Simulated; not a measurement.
# Cl₂ with Cl₂: structure and interaction energy, part 3 of 4

Gaussian basis. The steps go on from the part before.

### Step 12. revPBE-D4/def2-TZVPPD

The inputs:

ab/in.yaml

```yaml
crystal:
  periodic: [false, false, false]
  atoms:
    - {symbol: Cl, position_ang: [0.092631, 0.311861, -1.236785]}
    - {symbol: Cl, position_ang: [-0.053952, -0.082899, -3.178470]}
    - {symbol: Cl, position_ang: [-0.319427, -1.029559, 2.439969]}
    - {symbol: Cl, position_ang: [0.280748, 0.800597, 1.975286]}
basis:
  gaussian: {orbitals: "def2-TZVPPD.json"}
hamiltonian: {xc: {name: revPBE}, dispersion: d4}
```

a/in.yaml

```yaml
crystal:
  periodic: [false, false, false]
  atoms:
    - {symbol: Cl, position_ang: [0.092631, 0.311861, -1.236785]}
    - {symbol: Cl, position_ang: [-0.053952, -0.082899, -3.178470]}
basis:
  gaussian:
    orbitals: "def2-TZVPPD.json"
    ghost_atoms:
      - {symbol: Cl, position_ang: [-0.319427, -1.029559, 2.439969]}
      - {symbol: Cl, position_ang: [0.280748, 0.800597, 1.975286]}
hamiltonian: {xc: {name: revPBE}, dispersion: d4}
```

b/in.yaml

```yaml
crystal:
  periodic: [false, false, false]
  atoms:
    - {symbol: Cl, position_ang: [-0.319427, -1.029559, 2.439969]}
    - {symbol: Cl, position_ang: [0.280748, 0.800597, 1.975286]}
basis:
  gaussian:
    orbitals: "def2-TZVPPD.json"
    ghost_atoms:
      - {symbol: Cl, position_ang: [0.092631, 0.311861, -1.236785]}
      - {symbol: Cl, position_ang: [-0.053952, -0.082899, -3.178470]}
hamiltonian: {xc: {name: revPBE}, dispersion: d4}
```

One command serves all of them, each in its own folder.

Launch:

```
$ dft run in.yaml --threads 4 --pin off --events-out ev --progress --plain --max-ram 9574MiB
```

Log of ab (excerpt; [...] marks lines left out):

```text
Functional definition: revPBE
  name "revPBE"
  cite "Zhang & Yang, Phys. Rev. Lett. 80, 890 (1998) doi:10.1103/PhysRevLett.80.890"
  cite "Perdew, Burke & Ernzerhof, Phys. Rev. Lett. 77, 3865 (1996) doi:10.1103/PhysRevLett.77.3865"
[...]
1296 factors; their error is unknown
[...]
mean field -50081.47670825 eV, -1840.4603225842 hartree, gradient 2.3e-5 eV, S^2 0.000000; 0 other end points of the search recorded, 0 dependent functions left out
reference -50081.47680875 eV, -1840.4603262773 hartree; 34, 34 occupied and 170, 170 virtual orbitals, 1296 factors
Total energy: -50081.74595313 eV, -1840.4702171510 hartree
```

Output in a (excerpt; [...] marks lines left out):

```text
[... 4 set-up lines as earlier in the session ...]
[...]
1294 factors; their error is unknown
[...]
mean field -25040.75054307 eV, -920.2306092274 hartree, gradient 2.4e-5 eV, S^2 0.000000; 0 other end points of the search recorded, 0 dependent functions left out
reference -25040.75061834 eV, -920.2306119936 hartree; 17, 17 occupied and 187, 187 virtual orbitals, 1294 factors
Total energy: -25040.84054093 eV, -920.2339165878 hartree
```

b printed (excerpt; [...] marks lines left out):

```text
[... 4 set-up lines as earlier in the session ...]
[...]
1294 factors; their error is unknown
[...]
mean field -25040.74553555 eV, -920.2304252044 hartree, gradient 2.4e-5 eV, S^2 0.000000; 0 other end points of the search recorded, 0 dependent functions left out
reference -25040.74561105 eV, -920.2304279791 hartree; 17, 17 occupied and 187, 187 virtual orbitals, 1294 factors
Total energy: -25040.83556713 eV, -920.2337338041 hartree
```

Wall times: 1.6 s (ab), 1.1 s (a), 1.1 s (b) on 4 threads of Arm Neoverse V2, shared host.

E(ab) − E(a) − E(b) = -6.74 kJ/mol.

### Step 13. B97M-V/def2-TZVPPD

Each input of step 12 (ab, a, b) changes in the same lines:

```diff
-hamiltonian: {xc: {name: revPBE}, dispersion: d4}
+hamiltonian: {xc: {name: B97M-V}}
```

Each run has its own folder and the same command.

Launch:

```
$ dft run in.yaml --threads 4 --pin off --events-out ev --progress --plain --max-ram 9574MiB
```

Output in ab (excerpt; [...] marks lines left out):

```text
Functional definition: B97M-V
  name "B97M-V"
  cite "Mardirossian & Head-Gordon, J. Chem. Phys. 142, 074111 (2015) doi:10.1063/1.4907719"
[... 2 set-up lines as earlier in the session ...]
  # Of w^i u^j: cxij and so on, Table III.
[...]
  gx(w, u) = cx00 + cx01*u + cx02*u^2 + (cx10 + cx11*u)*w
[...]
  gos(w, u) = cos00 + cos01*u + cos03*u^3 + cos10*w + cos32*w^3*u^2
[...]
      + integral(e_c_pw_mod_opposite_spin*gos(b97_w_opposite, b97_u_opposite)) + vv10(b, c)
1296 factors; their error is unknown
[...]
mean field -50077.19433587 eV, -1840.3029483019 hartree, gradient 4.0e-5 eV, S^2 0.000000; 0 other end points of the search recorded, 0 dependent functions left out
reference -50077.19445460 eV, -1840.3029526651 hartree; 34, 34 occupied and 170, 170 virtual orbitals, 1296 factors
Total energy: -50077.19445460 eV, -1840.3029526651 hartree
```

a printed (excerpt; [...] marks lines left out):

```text
[... 5 set-up lines as earlier in the session ...]
  # Of w^i u^j: cxij and so on, Table III.
[...]
  gx(w, u) = cx00 + cx01*u + cx02*u^2 + (cx10 + cx11*u)*w
[...]
  gos(w, u) = cos00 + cos01*u + cos03*u^3 + cos10*w + cos32*w^3*u^2
[...]
      + integral(e_c_pw_mod_opposite_spin*gos(b97_w_opposite, b97_u_opposite)) + vv10(b, c)
1294 factors; their error is unknown
[...]
mean field -25038.56426666 eV, -920.1502650515 hartree, gradient 8.6e-5 eV, S^2 0.000000; 0 other end points of the search recorded, 0 dependent functions left out
reference -25038.56435450 eV, -920.1502682794 hartree; 17, 17 occupied and 187, 187 virtual orbitals, 1294 factors
Total energy: -25038.56435450 eV, -920.1502682794 hartree
```

b printed (excerpt; [...] marks lines left out):

```text
[... 5 set-up lines as earlier in the session ...]
  # Of w^i u^j: cxij and so on, Table III.
[...]
  gx(w, u) = cx00 + cx01*u + cx02*u^2 + (cx10 + cx11*u)*w
[...]
  gos(w, u) = cos00 + cos01*u + cos03*u^3 + cos10*w + cos32*w^3*u^2
[...]
      + integral(e_c_pw_mod_opposite_spin*gos(b97_w_opposite, b97_u_opposite)) + vv10(b, c)
1294 factors; their error is unknown
[...]
mean field -25038.56025615 eV, -920.1501176680 hartree, gradient 5.9e-5 eV, S^2 0.000000; 0 other end points of the search recorded, 0 dependent functions left out
reference -25038.56034381 eV, -920.1501208891 hartree; 17, 17 occupied and 187, 187 virtual orbitals, 1294 factors
Total energy: -25038.56034381 eV, -920.1501208891 hartree
```

Times: 4.7 s (ab), 3.2 s (a), 3.5 s (b) on 4 threads of Arm Neoverse V2, shared host.

Interaction energy, ab − a − b: -6.73 kJ/mol.

### Step 14. HSE06-D4/def2-TZVPPD

The same edit goes into each in.yaml of step 13 (ab, a, b):

```diff
-hamiltonian: {xc: {name: B97M-V}}
+hamiltonian: {xc: hse06, dispersion: d4}
```

The same command starts each run, in its folder.

Launch:

```
$ dft run in.yaml --threads 4 --pin off --events-out ev --progress --plain --max-ram 9574MiB
```

Log of ab (excerpt; [...] marks lines left out):

```text
Functional definition: HSE06
  name "HSE06"
  cite "Heyd, Scuseria & Ernzerhof, J. Chem. Phys. 118, 8207 (2003) doi:10.1063/1.1564060"
  cite "Krukau, Vydrov, Izmaylov & Scuseria, J. Chem. Phys. 125, 224106 (2006) doi:10.1063/1.2404663"
  cite "Heyd & Scuseria, J. Chem. Phys. 120, 7274 (2004) doi:10.1063/1.1668634"
  cite "Ernzerhof & Perdew, J. Chem. Phys. 109, 3313 (1998) doi:10.1063/1.476928"
[...]
1336 factors; their error is unknown
82 factors; integrals over basis functions are off by at most 3.7e-5 eV
[...]
mean field -50073.11862171 eV, -1840.1531685690 hartree, gradient 2.4e-5 eV, S^2 0.000000; 0 other end points of the search recorded, 0 dependent functions left out
reference -50073.11869970 eV, -1840.1531714351 hartree; 34, 34 occupied and 170, 170 virtual orbitals, 1336 factors
Total energy: -50073.20385508 eV, -1840.1563008375 hartree
```

Log of a (excerpt; [...] marks lines left out):

```text
[... 6 set-up lines as earlier in the session ...]
[...]
1314 factors; their error is unknown
84 factors; integrals over basis functions are off by at most 2.1e-5 eV
[...]
mean field -25036.54738474 eV, -920.0761460079 hartree, gradient 1.7e-5 eV, S^2 0.000000; 0 other end points of the search recorded, 0 dependent functions left out
reference -25036.54744023 eV, -920.0761480470 hartree; 17, 17 occupied and 187, 187 virtual orbitals, 1314 factors
Total energy: -25036.57085667 eV, -920.0770085852 hartree
```

Output in b (excerpt; [...] marks lines left out):

```text
[... 6 set-up lines as earlier in the session ...]
[...]
1314 factors; their error is unknown
83 factors; integrals over basis functions are off by at most 3.8e-5 eV
[...]
mean field -25036.54660841 eV, -920.0761174782 hartree, gradient 2.6e-5 eV, S^2 0.000000; 0 other end points of the search recorded, 0 dependent functions left out
reference -25036.54666547 eV, -920.0761195753 hartree; 17, 17 occupied and 187, 187 virtual orbitals, 1314 factors
Total energy: -25036.57008548 eV, -920.0769802447 hartree
```

Times: 2.4 s (ab), 1.5 s (a), 1.5 s (b) on 4 threads of Arm Neoverse V2, shared host; peak memory 0.5 GiB.

E(ab) − E(a) − E(b) = -6.07 kJ/mol.

### Step 15. CCSD(T)/def2-TZVPPD

Each input of step 14 (ab, a, b) changes in the same lines:

```diff
-hamiltonian: {xc: hse06, dispersion: d4}
+correlation: {method: ccsd_t}
```

One command serves all of them, each in its own folder.

Launch:

```
$ dft run in.yaml --threads 4 --pin off --events-out ev --progress --plain --max-ram 9574MiB
```

ab printed (excerpt; [...] marks lines left out):

```text
Functional definition: HF
  name "HF"
  cite "Fock, Z. Phys. 61, 126 (1930) doi:10.1007/BF01340294"
[... 1 set-up line as earlier in the session ...]
[...]
1196 factors; integrals over basis functions are off by at most 7.4e-4 eV
[...]
mean field -50013.64628329 eV, -1837.9676004438 hartree, gradient 1.1e-6 eV, S^2 0.000000; 0 other end points of the search recorded, 0 dependent functions left out
20 core orbitals not correlated: weight in the atoms' cores, before any rotation towards them, 1.000 or more for the frozen orbitals, at most 0.000 for the correlated occupied ones
reference -50013.64628329 eV, -1837.9676004438 hartree; 14, 14 occupied and 170, 170 virtual orbitals, 1196 factors
second order -20.91055939 eV of doubles, -0.00000000 eV of singles
cycle   1  -22.06174503 eV  change    -1.2e0 eV  update   9.0e-2
[...]
cycle   9  -22.67513374 eV  change   -2.2e-5 eV  update   1.7e-5
perturbative correction -1.02371704 eV, -0.0376209074 hartree
Total energy: -50037.34513408 eV, -1838.8385171466 hartree
```

Log of a (excerpt; [...] marks lines left out):

```text
[... 4 set-up lines as earlier in the session ...]
[...]
1198 factors; integrals over basis functions are off by at most 7.4e-4 eV
[...]
mean field -25006.84691531 eV, -918.9846738879 hartree, gradient 2.4e-6 eV, S^2 0.000000; 0 other end points of the search recorded, 0 dependent functions left out
10 core orbitals not correlated: weight in the atoms' cores, before any rotation towards them, 1.000 or more for the frozen orbitals, at most 0.000 for the correlated occupied ones
reference -25006.84691531 eV, -918.9846738879 hartree; 7, 7 occupied and 187, 187 virtual orbitals, 1198 factors
second order -10.40417413 eV of doubles, -0.00000000 eV of singles
cycle   1  -10.99967297 eV  change   -6.0e-1 eV  update   6.3e-2
[...]
cycle   9  -11.30543596 eV  change   -3.8e-6 eV  update   6.6e-6
perturbative correction -0.50504409 eV, -0.0185600282 hartree
Total energy: -25018.65739536 eV, -919.4187010244 hartree
```

Output in b (excerpt; [...] marks lines left out):

```text
[... 4 set-up lines as earlier in the session ...]
[...]
1198 factors; integrals over basis functions are off by at most 7.4e-4 eV
[...]
mean field -25006.84751127 eV, -918.9846957890 hartree, gradient 2.3e-6 eV, S^2 0.000000; 0 other end points of the search recorded, 0 dependent functions left out
10 core orbitals not correlated: weight in the atoms' cores, before any rotation towards them, 1.000 or more for the frozen orbitals, at most 0.000 for the correlated occupied ones
reference -25006.84751127 eV, -918.9846957890 hartree; 7, 7 occupied and 187, 187 virtual orbitals, 1198 factors
second order -10.40281990 eV of doubles, -0.00000000 eV of singles
cycle   1  -10.99812610 eV  change   -6.0e-1 eV  update   6.3e-2
[...]
cycle   9  -11.30310398 eV  change   -2.3e-6 eV  update   5.7e-6
perturbative correction -0.50451968 eV, -0.0185407564 hartree
Total energy: -25018.65513493 eV, -919.4186179552 hartree
```

They took 48 s (ab), 16 s (a), 16 s (b) on 4 threads of Arm Neoverse V2, shared host; peak memory 2.3 GiB.

E(ab) − E(a) − E(b) = -3.15 kJ/mol.

### Step 16. MP2/def2-QZVPPD

ab/in.yaml: that of step 15 with these lines changed.

```diff
@@ -8,3 +8,3 @@
 basis:
-  gaussian: {orbitals: "def2-TZVPPD.json"}
-correlation: {method: ccsd_t}
+  gaussian: {orbitals: "def2-QZVPPD.json"}
+correlation: {method: mp2}
```

a/in.yaml: that of step 15 with these lines changed.

```diff
@@ -7,3 +7,3 @@
   gaussian:
-    orbitals: "def2-TZVPPD.json"
+    orbitals: "def2-QZVPPD.json"
     ghost_atoms:
@@ -11,2 +11,2 @@
       - {symbol: Cl, position_ang: [0.280748, 0.800597, 1.975286]}
-correlation: {method: ccsd_t}
+correlation: {method: mp2}
```

b/in.yaml: that of step 15 with these lines changed.

```diff
@@ -7,3 +7,3 @@
   gaussian:
-    orbitals: "def2-TZVPPD.json"
+    orbitals: "def2-QZVPPD.json"
     ghost_atoms:
@@ -11,2 +11,2 @@
       - {symbol: Cl, position_ang: [-0.053952, -0.082899, -3.178470]}
-correlation: {method: ccsd_t}
+correlation: {method: mp2}
```

The same command starts each run, in its folder.

Launch:

```
$ dft run in.yaml --threads 4 --pin off --events-out ev --progress --plain --max-ram 9574MiB
```

Log of ab (excerpt; [...] marks lines left out):

```text
[... 4 set-up lines as earlier in the session ...]
[...]
1900 factors; integrals over basis functions are off by at most 7.0e-4 eV
[...]
mean field -50015.01703013 eV, -1838.0179744611 hartree, gradient 1.8e-6 eV, S^2 0.000000; 0 other end points of the search recorded, 0 dependent functions left out
20 core orbitals not correlated: weight in the atoms' cores, before any rotation towards them, 1.000 or more for the frozen orbitals, at most 0.000 for the correlated occupied ones
reference -50015.01703013 eV, -1838.0179744611 hartree; 14, 14 occupied and 282, 282 virtual orbitals, 1900 factors
second order -22.97787312 eV of doubles, -0.00000000 eV of singles
Total energy: -50037.99490325 eV, -1838.8623957234 hartree
```

Log of a (excerpt; [...] marks lines left out):

```text
[... 4 set-up lines as earlier in the session ...]
[...]
1904 factors; integrals over basis functions are off by at most 6.9e-4 eV
[...]
mean field -25007.53116121 eV, -919.0098194609 hartree, gradient 1.8e-6 eV, S^2 0.000000; 0 other end points of the search recorded, 0 dependent functions left out
10 core orbitals not correlated: weight in the atoms' cores, before any rotation towards them, 1.000 or more for the frozen orbitals, at most 0.000 for the correlated occupied ones
reference -25007.53116121 eV, -919.0098194609 hartree; 7, 7 occupied and 299, 299 virtual orbitals, 1904 factors
second order -11.43037171 eV of doubles, -0.00000000 eV of singles
Total energy: -25018.96153291 eV, -919.4298778733 hartree
```

b printed (excerpt; [...] marks lines left out):

```text
[... 4 set-up lines as earlier in the session ...]
[...]
1904 factors; integrals over basis functions are off by at most 7.0e-4 eV
[...]
mean field -25007.53259359 eV, -919.0098721000 hartree, gradient 1.7e-6 eV, S^2 0.000000; 0 other end points of the search recorded, 0 dependent functions left out
10 core orbitals not correlated: weight in the atoms' cores, before any rotation towards them, 1.000 or more for the frozen orbitals, at most 0.000 for the correlated occupied ones
reference -25007.53259359 eV, -919.0098721000 hartree; 7, 7 occupied and 299, 299 virtual orbitals, 1904 factors
second order -11.43084028 eV of doubles, -0.00000000 eV of singles
Total energy: -25018.96343387 eV, -919.4299477322 hartree
```

Wall times: 7.5 s (ab), 5.5 s (a), 5.5 s (b) on 4 threads of Arm Neoverse V2, shared host; peak memory 1 GiB.

Interaction energy, ab − a − b: -6.75 kJ/mol.

### Step 17. Hartree-Fock/STO-3G

ab/in.yaml: that of step 16 with these lines changed.

```diff
@@ -8,3 +8,3 @@
 basis:
-  gaussian: {orbitals: "def2-QZVPPD.json"}
-correlation: {method: mp2}
+  gaussian: {orbitals: STO-3G}
+hamiltonian: {xc: hf}
```

a/in.yaml: that of step 16 with these lines changed.

```diff
@@ -7,3 +7,3 @@
   gaussian:
-    orbitals: "def2-QZVPPD.json"
+    orbitals: STO-3G
     ghost_atoms:
@@ -11,2 +11,2 @@
       - {symbol: Cl, position_ang: [0.280748, 0.800597, 1.975286]}
-correlation: {method: mp2}
+hamiltonian: {xc: hf}
```

b/in.yaml: that of step 16 with these lines changed.

```diff
@@ -7,3 +7,3 @@
   gaussian:
-    orbitals: "def2-QZVPPD.json"
+    orbitals: STO-3G
     ghost_atoms:
@@ -11,2 +11,2 @@
       - {symbol: Cl, position_ang: [-0.053952, -0.082899, -3.178470]}
-correlation: {method: mp2}
+hamiltonian: {xc: hf}
```

The same command starts each run, in its folder.

Launch:

```
$ dft run in.yaml --threads 4 --pin off --events-out ev --progress --plain --max-ram 9574MiB
```

Log of ab (excerpt; [...] marks lines left out):

```text
[... 4 set-up lines as earlier in the session ...]
[...]
376 factors; integrals over basis functions are off by at most 1.1e-5 eV
[...]
mean field -49476.32355764 eV, -1818.2213544867 hartree, gradient 3.1e-5 eV, S^2 0.000000; 0 other end points of the search recorded, 0 dependent functions left out
reference -49476.32355764 eV, -1818.2213544867 hartree; 34, 34 occupied and 2, 2 virtual orbitals, 376 factors
Total energy: -49476.32355764 eV, -1818.2213544867 hartree
```

Log of a (excerpt; [...] marks lines left out):

```text
[... 4 set-up lines as earlier in the session ...]
[...]
324 factors; integrals over basis functions are off by at most 1.3e-3 eV
[...]
mean field -24738.19236078 eV, -909.1118011096 hartree, gradient 9.5e-6 eV, S^2 0.000000; 0 other end points of the search recorded, 0 dependent functions left out
reference -24738.19236078 eV, -909.1118011096 hartree; 17, 17 occupied and 19, 19 virtual orbitals, 324 factors
Total energy: -24738.19236078 eV, -909.1118011096 hartree
```

Output in b (excerpt; [...] marks lines left out):

```text
[... 4 set-up lines as earlier in the session ...]
[...]
322 factors; integrals over basis functions are off by at most 1.3e-3 eV
[...]
mean field -24738.18480269 eV, -909.1115233548 hartree, gradient 1.6e-5 eV, S^2 0.000000; 0 other end points of the search recorded, 0 dependent functions left out
reference -24738.18480269 eV, -909.1115233548 hartree; 17, 17 occupied and 19, 19 virtual orbitals, 322 factors
Total energy: -24738.18480269 eV, -909.1115233548 hartree
```

They took 0.1 s (ab), 0.1 s (a), 0.1 s (b) on 4 threads of Arm Neoverse V2, shared host.

E(ab) − E(a) − E(b) = +5.17 kJ/mol.

### Step 18. PBE-D4/STO-3G

Each input of step 17 (ab, a, b) changes in the same lines:

```diff
-hamiltonian: {xc: hf}
+hamiltonian: {xc: pbe, dispersion: d4}
```

One command serves all of them, each in its own folder.

Launch:

```
$ dft run in.yaml --threads 4 --pin off --events-out ev --progress --plain --max-ram 9574MiB
```

Log of ab (excerpt; [...] marks lines left out):

```text
[... 4 set-up lines as earlier in the session ...]
[...]
376 factors; integrals over basis functions are off by at most 1.1e-5 eV
[...]
mean field -49520.45828179 eV, -1819.8432756835 hartree, gradient 5.5e-5 eV, S^2 0.000000; 0 other end points of the search recorded, 0 dependent functions left out
reference -49520.45830033 eV, -1819.8432763649 hartree; 34, 34 occupied and 2, 2 virtual orbitals, 376 factors
Total energy: -49520.56222189 eV, -1819.8470954118 hartree
```

Output in a (excerpt; [...] marks lines left out):

```text
[... 4 set-up lines as earlier in the session ...]
[...]
324 factors; integrals over basis functions are off by at most 1.3e-3 eV
[...]
mean field -24760.23986588 eV, -909.9220319776 hartree, gradient 5.9e-5 eV, S^2 0.000000; 0 other end points of the search recorded, 0 dependent functions left out
reference -24760.23987920 eV, -909.9220324673 hartree; 17, 17 occupied and 19, 19 virtual orbitals, 324 factors
Total energy: -24760.27017036 eV, -909.9231456467 hartree
```

b printed (excerpt; [...] marks lines left out):

```text
[... 4 set-up lines as earlier in the session ...]
[...]
322 factors; integrals over basis functions are off by at most 1.3e-3 eV
[...]
mean field -24760.22545288 eV, -909.9215023096 hartree, gradient 7.3e-5 eV, S^2 0.000000; 0 other end points of the search recorded, 0 dependent functions left out
reference -24760.22546606 eV, -909.9215027941 hartree; 17, 17 occupied and 19, 19 virtual orbitals, 322 factors
Total energy: -24760.25576380 eV, -909.9226162155 hartree
```

Wall times: 0.25 s (ab), 0.2 s (a), 0.2 s (b) on 4 threads of Arm Neoverse V2, shared host.

E(ab) − E(a) − E(b) = -3.50 kJ/mol.

[end of part 3 of 4]
